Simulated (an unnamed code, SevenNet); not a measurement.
## Ladder of methods for the c axis length of 1T (CdI2-type) PtS2

Reference value: 5.036 Å (measured, temperature not stated, zero-point anharmonic expansion removed (computed with revB86b-DF2); no thermal correction; as tabulated in Björkman (2014), arXiv:1406.2436).

### Question
Put these levels in order of the c axis length that they give for 1T (CdI2-type) PtS2, smallest first: HSE06 (unnamed code), PBEsol+SOC (unnamed code), SevenNet-0 (SevenNet), r²SCAN+rVV10 (unnamed code).

### Answer
PBEsol+SOC (4.817 Å), r²SCAN+rVV10 (5.126 Å), SevenNet-0 (5.777 Å), HSE06 (6.402 Å)

Differences against the reference: SevenNet-0 +14.7 %, PBEsol+SOC -4.35 %, r²SCAN+rVV10 +1.79 %, HSE06 +27 %.

Zero-point expansion is taken out of the measured value, but thermal expansion isn't, so it still enters the comparison. Density-functional levels without +SOC have no spin–orbit coupling. HSE06, PBEsol+SOC: the cell comes from a level without a dispersion term, which matters for the spacing of layers, chains or molecules. Cutoffs and k meshes differ between the levels. The unnamed code's density-functional and Hartree–Fock values are scalar-relativistic unless marked +SOC, with PAW data made under PBE.

Machine-learned potentials (SevenNet-0) are trained on DFT data, which may include these solids.

Differences are worked out from the printed values.
